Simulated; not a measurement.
In the unnamed program at the PBE level (PAW), BaZrO3 in the cubic perovskite structure (Pm-3m) relaxes to a = 4.227 Å. Ba has 12 nearest neighbours from 2.99 Å (cuboctahedral); Zr has 6 nearest neighbours from 2.11 Å (octahedral). Against the elements it lies at -3.27 eV/atom, with no fitted shifts.

It is gapped at this level: 3.18 eV (indirect). The valence maximum lies at R and the conduction minimum at Γ.

The bulk modulus is 149 GPa.

Measured, for comparison: gap (eV) 5.30 [optical gap; temperature not stated; as given in Woong-Jhae Lee, Hyung Joon Kim, Jeonghun Kang et al., Annual Review of Materials Research (2017), arXiv:1707.09778] against 3.18 (no spin–orbit coupling); a (Å) 4.191 [temperature not stated; as given in arXiv:1010.1170] against 4.227; B₀ (GPa) 189 [temperature not stated; as given in M. Sepliarsky, R. Machado, S. Tinte et al., Physical review. B. (2023), arXiv:2212.03924] against 149. The calculation is for a static lattice.

The PBE relaxation kept the symmetry of its start. No spin polarisation was allowed. The references are the lowest solids computed at this level, not always the standard phases (solids in place of the gases). Scalar-relativistic: spin–orbit coupling is off unless named, which matters more the heavier the elements.

Potentials: the later of the program's two PAW sets.
